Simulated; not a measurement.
# C₄H₆: trial inputs and their diagnosis

Aim: try 3 inputs for C₄H₆ as typed, read how each ends, and find what has to change.

Program: an electronic-structure code, Gaussian basis. Level of theory: the settings change from run to run. These are calculated values, not measurements.

**1. The relaxed structure**

An earlier PBE0-D4 in a triple-zeta def2 set relaxation fixed the geometry.

SMILES `C1[C@H]2C[C@@H]12`, 10 atoms, charge 0, spin multiplicity 1.

Atoms are counted from 1 here; the program's logs count them from 0.

Bond lengths: C1–C2 1.489 Å, C1–C4 1.489 Å, C1–H5 1.086 Å, C1–H6 1.091 Å, C2–C3 1.489 Å, C2–C4 1.477 Å, C2–H7 1.078 Å, C3–C4 1.489 Å, C3–H8 1.091 Å, C3–H9 1.086 Å, C4–H10 1.078 Å. Angles: C2–C1–C4 59.5°, C2–C1–H5 117.0°, C2–C1–H6 119.1°, C4–C1–H5 117.0°, C4–C1–H6 119.1°, H5–C1–H6 114.5°, C1–C2–C3 98.3°, C1–C2–C4 60.3°, C1–C2–H7 130.1°, C3–C2–C4 60.3°, C3–C2–H7 130.1°, C4–C2–H7 129.7°, C2–C3–C4 59.5°, C2–C3–H8 119.1°, C2–C3–H9 117.0°, C4–C3–H8 119.1°, C4–C3–H9 117.0°, H8–C3–H9 114.5° and more.

**2. Attempt 1**

File in.yaml:

```yaml
crystal:
  periodic: [false, false, false]
  atoms:
    - {symbol: C, position_ang: [-1.100830, 2.037736, -1.113772]}
    - {symbol: C, position_ang: [-1.056023, -1.217893, -0.747667]}
    - {symbol: C, position_ang: [0.515477, -1.351549, 2.124212]}
    - {symbol: C, position_ang: [1.676974, 0.489961, -0.324243]}
    - {symbol: H, position_ang: [-1.278288, 2.874806, -3.344636]}
    - {symbol: H, position_ang: [-2.198001, 3.382549, 0.543722]}
    - {symbol: H, position_ang: [-1.541998, -2.937742, -2.305294]}
    - {symbol: H, position_ang: [-0.454886, -0.272642, 4.035742]}
    - {symbol: H, position_ang: [1.698612, -3.367547, 2.619054]}
    - {symbol: H, position_ang: [3.738935, 0.362320, -1.487119]}
basis:
  gaussian: {orbitals: x2c-TZVPPall, point_charges: [{charge: 0.50, position_ang: [6.053, 0.255, -0.048]}]}
hamiltonian: {xc: {name: wB97X}}
output: {forces: true}
```

Command:

```bash
$ dft run in.yaml --threads 4 --pin off --events-out ev --progress --plain --max-ram 10444MiB
```

The program printed:

```text
Functional definition: wB97X
  name "wB97X"
  cite "Chai & Head-Gordon, J. Chem. Phys. 128, 084106 (2008) doi:10.1063/1.2834918"
  cite "Becke, J. Chem. Phys. 107, 8554 (1997) doi:10.1063/1.475007"
  parameter omega = 0.3/bohr
  parameter cx = 0.157706
  parameter cx1 = 0.726479
  parameter cx2 = 1.04760
  parameter cx3 = -5.70635
  parameter cx4 = 13.2794
  parameter css1 = -4.33879
  parameter css2 = 18.2308
  parameter css3 = -31.7430
  parameter css4 = 17.2901
  parameter cos1 = 2.37031
  parameter cos2 = -11.3995
  parameter cos3 = 6.58405
  parameter cos4 = -3.78132
  # The coefficients of nought are those of the uniform gas.
  exchange = spin_sum(e_x_unif_sr(omega)*poly(b97_u_x, 1 - cx, cx1, cx2, cx3, cx4)) + cx*exact_x_sr(omega)
      + exact_x_lr(omega)
  correlation = spin_sum(e_c_pw_same_spin*poly(b97_u_same, 1, css1, css2, css3, css4))
      + integral(e_c_pw_opposite_spin*poly(b97_u_opposite, 1, cos1, cos2, cos3, cos4))
1074 factors; their error is unknown
282 factors; integrals over basis functions are off by at most 3.7e-5 eV
mean field evaluation 1: about -4185.8850 eV, gradient 3.9e1 eV
mean field evaluation 2: about -4072.5418 eV, gradient 1.7e2 eV
mean field evaluation 4: about -4193.1868 eV, gradient 2.7e1 eV
mean field evaluation 8: about -4196.0274 eV, gradient 1.2e0 eV
mean field evaluation 16: about -4196.0759 eV, gradient 4.4e-1 eV
mean field evaluation 32: about -4196.5636 eV, gradient 1.6e0 eV
mean field -4196.69900234 eV, -154.2258437111 hartree, gradient 2.3e-5 eV, S^2 0.000000; 4 other end points of the search recorded, 0 dependent functions left out
the calculation of the forces begins
reference -4196.69894537 eV, -154.2258416176 hartree; 15, 15 occupied and 193, 193 virtual orbitals, 1074 factors
Total energy: -4196.69894537 eV, -154.2258416176 hartree
Relativity: scalar
Atom 0 at    -1.100830     2.037736    -1.113772 Å, force    -1.232424     2.097973    -0.581108 eV/Å
Atom 1 at    -1.056023    -1.217893    -0.747667 Å, force     0.657984    -1.136770    -1.539752 eV/Å
Atom 2 at     0.515477    -1.351549     2.124212 Å, force     0.209757    -0.901825     2.316067 eV/Å
Atom 3 at     1.676974     0.489961    -0.324243 Å, force     0.842889    -0.903368    -1.325728 eV/Å
Atom 4 at    -1.278288     2.874806    -3.344636 Å, force     0.090846    -0.813564     2.706453 eV/Å
Atom 5 at    -2.198001     3.382549     0.543722 Å, force     1.219058    -1.428018    -2.084231 eV/Å
Atom 6 at    -1.541998    -2.937742    -2.305294 Å, force     0.766831     2.101652     1.815433 eV/Å
Atom 7 at    -0.454886    -0.272642     4.035742 Å, force     1.210481    -1.417989    -2.104215 eV/Å
Atom 8 at     1.698612    -3.367547     2.619054 Å, force    -1.434290     2.392561    -0.363498 eV/Å
Atom 9 at     3.738935     0.362320    -1.487119 Å, force    -2.188826    -0.001979     1.248233 eV/Å
Dipole moment:    -0.914005    -0.137609     0.200810 e Å
```

Run time: 9.5 s. Hardware: 4 threads of Arm Neoverse V1, shared host; peak memory 0.51 GiB.

**Diagnosis.** The run converged, but a converged run isn't a right one. The geometry is stretched to more than twice its size. The shortest distance is 2.37 Å (C2–H7), against 1.08 Å in the relaxed molecule. Its energy is no property of the relaxed molecule. Cure: use the relaxed coordinates, and remove the point charge.

**3. Attempt 2**

File in.yaml:

```yaml
crystal:
  periodic: [false, false, false]
  atoms:
    - {symbol: C, position_ang: [-0.500377, 0.926244, -0.506260]}
    - {symbol: C, position_ang: [-0.480010, -0.553588, -0.339848]}
    - {symbol: C, position_ang: [0.234308, -0.614340, 0.965551]}
    - {symbol: C, position_ang: [0.762261, 0.222709, -0.147383]}
    - {symbol: H, position_ang: [-0.581040, 1.306730, -1.520289]}
    - {symbol: H, position_ang: [-0.999091, 1.537522, 0.247146]}
    - {symbol: H, position_ang: [-0.700908, -1.335337, -1.047861]}
    - {symbol: H, position_ang: [-0.206766, -0.123928, 1.834428]}
    - {symbol: H, position_ang: [0.772096, -1.530703, 1.190479]}
    - {symbol: H, position_ang: [1.699516, 0.164691, -0.675963]}
basis:
  gaussian: {orbitals: cc-pVTZ-DK, final_grid: {core_spheres: 20, valence_spheres: 16, degree: 47}}
total_charge: -2
hamiltonian: {xc: {name: HF}}
correlation: {method: ccsd_t}
```

Same command.

The program printed, shortened:

```text
Functional definition: HF
  name "HF"
  cite "Fock, Z. Phys. 61, 126 (1930) doi:10.1007/BF01340294"
  parent pbe
[...]
1146 factors; integrals over basis functions are off by at most 1.1e-3 eV
[...]
a density is far from that of the atoms, so the factors are made again for it
1285 factors; integrals over basis functions are off by at most 9.9e-4 eV
[...]
mean field -4204.66100424 eV, -154.5184418842 hartree, gradient 6.2e-6 eV, S^2 0.000000; 4 other end points of the search recorded, 0 dependent functions left out; unrestricted orbitals would lower it
determinant -4204.66100424 eV, -154.5184418842 hartree, with singles and doubles -4225.66153947 eV, -155.2901973193 hartree
determinant -4203.11139518 eV, -154.4614948017 hartree, with singles and doubles -4224.81089053 eV, -155.2589365472 hartree
determinant -4202.33357771 eV, -154.4329105369 hartree, with singles and doubles -4224.30526172 eV, -155.2403550312 hartree
4 core orbitals not correlated: weight in the atoms' cores, before any rotation towards them, 1.000 or more for the frozen orbitals, at most 0.000 for the correlated occupied ones
reference -4204.66100424 eV, -154.5184418842 hartree; 12, 12 occupied and 188, 188 virtual orbitals, 1285 factors
second order -20.29433215 eV of doubles, -0.00000000 eV of singles
cycle   1  -20.65313754 eV  change    -1.5e0 eV  update   3.3e-2
[...]
cycle  12  -20.71030513 eV  change    1.8e-5 eV  update   2.2e-5
perturbative correction -1.24231119 eV, -0.0456540940 hartree
Total energy: -4226.61362056 eV, -155.3251856539 hartree
Relativity: scalar
```

Wall time 26 s (4 threads of Arm Neoverse V1, shared host); peak memory 1.6 GiB.

What is wrong: The run converged, but a converged run isn't a right one. The charge is far from anything that the molecule holds. It asks for charge -2; the species has 0. Its energy belongs to another ion. Cure: type the charge that the molecule really has.

**4. Attempt 3**

File in.yaml:

```yaml
crystal:
  periodic: [false, false, false]
  atoms:
    - {symbol: C, position_ang: [-0.500377, 0.926244, -0.506260]}
    - {symbol: C, position_ang: [-0.480010, -0.553588, -0.339848]}
    - {symbol: C, position_ang: [0.234308, -0.614340, 0.965551]}
    - {symbol: C, position_ang: [0.762261, 0.222709, -0.147383]}
    - {symbol: H, position_ang: [-0.581040, 1.306730, -1.520289]}
    - {symbol: H, position_ang: [-0.999091, 1.537522, 0.247146]}
    - {symbol: H, position_ang: [-0.700908, -1.335337, -1.047861]}
    - {symbol: H, position_ang: [-0.206766, -0.123928, 1.834428]}
    - {symbol: H, position_ang: [0.772096, -1.530703, 1.190479]}
    - {symbol: H, position_ang: [1.699516, 0.164691, -0.675963]}
basis:
  gaussian: {orbitals: cc-pVTZ, final_grid: {core_spheres: 1, valence_spheres: 1, degree: 5}}
hamiltonian: {xc: {name: PBE}}
```

Same command.

The program printed, shortened:

```text
Functional definition: PBE
  name "PBE"
  cite "Perdew, Burke & Ernzerhof, Phys. Rev. Lett. 77, 3865 (1996) doi:10.1103/PhysRevLett.77.3865"
  parent pbe
[...]
1016 factors; their error is unknown
[...]
a density is far from that of the atoms, so the factors are made again for it
1487 factors; integrals over basis functions are off by at most 1.3e-3 eV
[...]
mean field -4228.72227470 eV, -155.4026772643 hartree, gradient 2.3e-5 eV, S^2 0.000000; 0 other end points of the search recorded, 0 dependent functions left out
reference -4228.72240669 eV, -155.4026821149 hartree; 15, 15 occupied and 189, 189 virtual orbitals, 1487 factors
Total energy: -4228.72240669 eV, -155.4026821149 hartree
```

It took 3.6 s on 4 threads of Arm Neoverse V1, shared host; peak memory 0.44 GiB.

What is wrong: The run converged, but a converged run isn't a right one. The integration grid is far too coarse. Its energy carries the error of the grid. Cure: drop final_grid and take the default grid.

**5. Summary**

```
attempt               level      ended                                                    cause   time
      1  wB97X/x2c-TZVPPall  converged    the geometry is stretched to more than twice its size  9.5 s
      2  CCSD(T)/cc-pVTZ-DK  converged  the charge is far from anything that the molecule holds   26 s
      3         PBE/cc-pVTZ  converged                   the integration grid is far too coarse  3.6 s
```

**Reading.** 3 converged. The dangerous case is the input that converges on a wrong geometry, charge, spin, basis or grid: often only a look at the input shows it.
